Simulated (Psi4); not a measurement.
**SVWN5/aug-cc-pVTZ run of CO (carbon monoxide)**

Aim: the vertical ionisation energy of CO (carbon monoxide) at SVWN5/aug-cc-pVTZ, from 2 runs. Input form: a Python script.

Program for the calculation: Psi4 1.11.

2 further runs of the same task are left out: 2 set aside as unsound or not needed.

**Measured values to compare with.**

From NIST CCCBDB, for the gas: vertical ionisation energy 14.01 eV; dipole moment 0.11 D.

The runs below are set against these values where they give the same quantity.

### 1 The molecule

The species is CO (2 atoms), meant as a singlet with charge 0. As SMILES, `[C-]#[O+]`. The shape is that of a PBE0-D4/def2-TZVP optimisation.

Bond lengths: C1–O2 1.123 Å.

### 2 Energy and forces at SVWN5/aug-cc-pVTZ

File run.py:

```python
import psi4

psi4.set_memory(1600000000)
psi4.set_num_threads(1)
psi4.set_output_file('psi4.out', False)

m = psi4.geometry("""
0 1
C      0.479900    -0.155100     0.247200
O     -0.479900     0.155100    -0.247200
symmetry c1
no_reorient
no_com
""")

psi4.set_options({
    'basis': 'aug-cc-pVTZ',
    'puream': True,
    'e_convergence': 1e-09,
    'd_convergence': 1e-08,
    'scf_type': 'pk',
    'dft_radial_points': 99,
    'dft_spherical_points': 590,
})

e_tot, wfn = psi4.gradient("scf", dft_functional={"name": "SVWN5", "x_functionals": {"LDA_X": {}}, "c_functionals": {"LDA_C_VWN": {}}}, return_wfn=True)
print('gradient / Eh bohr^-1')
print(e_tot.np.round(6))
print(f'energy = {wfn.energy():.10f} Eh')
```

On the command line:

```
python run.py
```

psi4.out:

```text
Psi4 1.11 release

gradient() will perform analytic gradient computation.

   => Loading Basis Set <=

    Name: AUG-CC-PVTZ
    Role: ORBITAL
    Keyword: BASIS

         ---------------------------------------------------------
                                   SCF
                              RKS Reference
                        1 Threads,   1525 MiB Core
         ---------------------------------------------------------

  ==> Geometry <==

    Molecular point group: c1
    Full point group: C_inf_v

    Geometry (in Angstrom), charge = 0, multiplicity = 1:

       Center              X                  Y                   Z               Mass
    ------------   -----------------  -----------------  -----------------  -----------------
         C            0.479900000000    -0.155100000000     0.247200000000    12.000000000000
         O           -0.479900000000     0.155100000000    -0.247200000000    15.994914619570

  Running in c1 symmetry.

  Rotational constants: A = ************  B =      1.90881  C =      1.90881 [cm^-1]
  Rotational constants: A = ************  B =  57224.62196  C =  57224.62196 [MHz]
  Nuclear repulsion =   22.611783293223226

  Charge       = 0
  Multiplicity = 1
  Electrons    = 14
  Nalpha       = 7
  Nbeta        = 7

  ==> Algorithm <==

  SCF Algorithm Type is PK.
  DIIS enabled.
  MOM disabled.
  Fractional occupation disabled.
  Guess Type is SAD.
  Energy threshold   = 1.00e-09
  Density threshold  = 1.00e-08
  Integral threshold = 1.00e-12

  ==> Primary Basis <==

  Basis Set: AUG-CC-PVTZ
    Blend: AUG-CC-PVTZ
    Number of shells: 28
    Number of basis functions: 92
    Number of Cartesian functions: 110
    Spherical Harmonics?: true
    Max angular momentum: 3

  ==> DFT Potential <==

   => LibXC <=

    Version 7.1.2

   => Composite Functional: SVWN5 <=

    Slater exchange
    Vosko, Wilk & Nusair (VWN5)

    Deriv               =              1
    GGA                 =          FALSE
    Meta                =          FALSE

    Exchange Hybrid     =          FALSE
    MP2 Hybrid          =          FALSE

   => Exchange Functionals <=

    1.0000         XC_LDA_X

   => Correlation Functionals <=

    1.0000     XC_LDA_C_VWN

   => LibXC Density Thresholds  <==

    XC_LDA_C_VWN:  1.00E-15
    XC_LDA_X:  1.00E-15

   => Molecular Quadrature <=

    Radial Scheme          =       TREUTLER
    Pruning Scheme         =           NONE
    Nuclear Scheme         =       TREUTLER

    Blocking Scheme        =         OCTREE
    BS radius alpha        =              1
    Pruning alpha          =              1
    Radial Points          =             99
    Spherical Points       =            590
    Total Points           =         115262
    Total Blocks           =            914
    Max Points             =            256
    Max Functions          =             92
    Weights Tolerance      =       1.00E-15

  ==> Integral Setup <==

  Using in-core PK algorithm.
   Calculation information:
      Number of atoms:                   2
      Number of AO shells:              28
      Number of primitives:             60
      Number of atomic orbitals:       110
      Number of basis functions:        92

      Integral cutoff                 1.00e-12
      Number of threads:                 1

  Performing in-core PK
  Using 18305562 doubles for integral storage.
  We computed 82621 shell quartets total.
  Whereas there are 82621 unique shell quartets.

  ==> DiskJK: Disk-Based J/K Matrices <==

    J tasked:                  Yes
    K tasked:                   No
    wK tasked:                  No
    Memory [MiB]:             1070
    Schwarz Cutoff:          1E-12

  Cached 100.0% of DFT collocation blocks in 0.072 [GiB].

  Minimum eigenvalue in the overlap matrix is 4.7102040644E-04.
  Reciprocal condition number of the overlap matrix is 9.4072537236E-05.
    Using symmetric orthogonalization.

  ==> Pre-Iterations <==

  SCF Guess: Superposition of Atomic Densities via on-the-fly atomic UHF (no occupation information).

   -------------------------
    Irrep   Nso     Nmo
   -------------------------
     A         92      92
   -------------------------
    Total      92      92
   -------------------------

  ==> Iterations <==

                        Total Energy        Delta E     RMS |[F,P]|

   @RKS iter SAD:  -112.03887290354912   -1.12039e+02   0.00000e+00
   @RKS iter   1:  -112.37723724562683   -3.38364e-01   5.45345e-03 ADIIS/DIIS
   @RKS iter   2:  -112.20326847837401    1.73969e-01   9.36291e-03 ADIIS/DIIS
   @RKS iter   3:  -112.42031335598489   -2.17045e-01   3.62080e-03 ADIIS/DIIS
   @RKS iter   4:  -112.46657262365115   -4.62593e-02   2.58839e-04 ADIIS/DIIS
   @RKS iter   5:  -112.46681087817440   -2.38255e-04   6.31332e-05 DIIS
   @RKS iter   6:  -112.46682437817437   -1.35000e-05   5.92524e-06 DIIS
   @RKS iter   7:  -112.46682447719384   -9.90195e-08   8.57801e-07 DIIS
   @RKS iter   8:  -112.46682447940884   -2.21500e-09   7.38454e-08 DIIS
   @RKS iter   9:  -112.46682447942953   -2.06910e-11   7.31178e-09 DIIS
  Energy and wave function converged.

  ==> Post-Iterations <==

   Electrons on quadrature grid:
      Ntotal   =   13.9999999926 ; deviation = -7.367e-09

    Orbital Energies [Eh]
    ---------------------

    Doubly Occupied:

       1A    -18.721958     2A     -9.906115     3A     -1.079527
       4A     -0.522068     5A     -0.447230     6A     -0.447230
       7A     -0.334758

    Virtual:

       8A     -0.080888     9A     -0.080888    10A      0.018865
      11A      0.045649    12A      0.049907    13A      0.049907
      14A      0.121335    15A      0.135155    16A      0.135155
      17A      0.181074    18A      0.194051    19A      0.194051
      20A      0.284141    21A      0.300358    22A      0.300358
      23A      0.361917    24A      0.361917    25A      0.385120
      26A      0.506676    27A      0.540959    28A      0.547201
      29A      0.547201    30A      0.630744    31A      0.630744
      32A      0.780489    33A      0.820788    34A      0.820788
      35A      0.853111    36A      0.853111    37A      0.882133
      38A      0.882133    39A      1.009016    40A      1.009016
      41A      1.043530    42A      1.078162    43A      1.078162
      44A      1.140729    45A      1.225579    46A      1.235830
      47A      1.235830    48A      1.823818    49A      1.823818
      50A      1.836477    51A      1.836477    52A      1.944017
      53A      1.944017    54A      1.986394    55A      2.107675
      56A      2.211283    57A      2.211283    58A      2.265381
      59A      2.265381    60A      2.314069    61A      2.581506
      62A      2.581506    63A      2.987098    64A      2.987098
      65A      3.062514    66A      3.062514    67A      3.078091
      68A      3.224984    69A      3.224984    70A      3.356617
      71A      3.356617    72A      3.461812    73A      3.461812
      74A      3.549004    75A      3.885676    76A      4.679537
      77A      4.679537    78A      4.727624    79A      5.895419
      80A      5.895419    81A      6.174806    82A      6.174806
      83A      6.365404    84A      6.365404    85A      6.518956
      86A      6.518956    87A      6.600074    88A      6.766726
      89A      6.766726    90A      6.936938    91A     11.825201
      92A     14.508613

    Final Occupation by Irrep:
              A
    DOCC [     7 ]
    NA   [     7 ]
    NB   [     7 ]

  @RKS Final Energy:  -112.46682447942953

   => Energetics <=

    Nuclear Repulsion Energy =             22.6117832932232261
    One-Electron Energy =                -198.4025866734573924
    Two-Electron Energy =                  76.2725848715509187
    DFT Exchange-Correlation Energy =     -12.9486059707462910
    Empirical Dispersion Energy =           0.0000000000000000
    VV10 Nonlocal Energy =                  0.0000000000000000
    Total Energy =                       -112.4668244794295333

Computation Completed

Properties will be evaluated at   0.000000,   0.000000,   0.000000 [a0]

Properties computed using the SCF density matrix

 Multipole Moments:

 ------------------------------------------------------------------------------------
     Multipole            Electronic (a.u.)      Nuclear  (a.u.)        Total (a.u.)
 ------------------------------------------------------------------------------------

 L = 1.  Multiply by 2.5417464519 to convert [e a0] to [Debye]
 Dipole X            :          1.7324602           -1.8137591           -0.0812989
 Dipole Y            :         -0.5599179            0.5861930            0.0262752
 Dipole Z            :          0.8924029           -0.9342806           -0.0418777
 Magnitude           :                                                    0.0951506

 ------------------------------------------------------------------------------------

	total time  =          4 seconds =       0.07 minutes

         ------------------------------------------------------------
                                   SCF GRAD
         ------------------------------------------------------------

  ==> Geometry <==

    Molecular point group: c1
    Full point group: C_inf_v

    Geometry (in Angstrom), charge = 0, multiplicity = 1:

       Center              X                  Y                   Z               Mass
    ------------   -----------------  -----------------  -----------------  -----------------
         C            0.479900000000    -0.155100000000     0.247200000000    12.000000000000
         O           -0.479900000000     0.155100000000    -0.247200000000    15.994914619570

  Nuclear repulsion =   22.611783293223226

  ==> Basis Set <==

  Basis Set: AUG-CC-PVTZ
    Blend: AUG-CC-PVTZ
    Number of shells: 28
    Number of basis functions: 92
    Number of Cartesian functions: 110
    Spherical Harmonics?: true
    Max angular momentum: 3

  ==> DirectJKGrad: Integral-Direct SCF Gradients <==

    Gradient:                    1
    J tasked:                  Yes
    K tasked:                   No
    wK tasked:                  No
    Integrals threads:           1
    Schwarz Cutoff:          1E-12

  ==> DFT Potential <==

   => LibXC <=

    Version 7.1.2

   => Composite Functional: SVWN5 <=

    Slater exchange
    Vosko, Wilk & Nusair (VWN5)

    Deriv               =              1
    GGA                 =          FALSE
    Meta                =          FALSE

    Exchange Hybrid     =          FALSE
    MP2 Hybrid          =          FALSE

   => Exchange Functionals <=

    1.0000         XC_LDA_X

   => Correlation Functionals <=

    1.0000     XC_LDA_C_VWN

   => LibXC Density Thresholds  <==

    XC_LDA_C_VWN:  1.00E-15
    XC_LDA_X:  1.00E-15

   => Molecular Quadrature <=

    Radial Scheme          =       TREUTLER
    Pruning Scheme         =           NONE
    Nuclear Scheme         =       TREUTLER

    Blocking Scheme        =         OCTREE
    BS radius alpha        =              1
    Pruning alpha          =              1
    Radial Points          =             99
    Spherical Points       =            590
    Total Points           =         115262
    Total Blocks           =            914
    Max Points             =            256
    Max Functions          =             92
    Weights Tolerance      =       1.00E-15

  -Total Gradient:
     Atom            X                  Y                   Z
    ------   -----------------  -----------------  -----------------
       1       -0.010740774300     0.003471335891    -0.005532651400
       2        0.010740728653    -0.003471321138     0.005532627887

	total time  =          4 seconds =       0.07 minutes
```

On the terminal:

```text
gradient / Eh bohr^-1
[[-0.010741  0.003471 -0.005533]
 [ 0.010741 -0.003471  0.005533]]
energy = -112.4668244794 Eh
```

It took 9.6 s on 1 thread of Intel Xeon 6975P-C (Granite Rapids), shared host; peak memory 0.44 GiB.

(Part 1 of 2 ends here.)
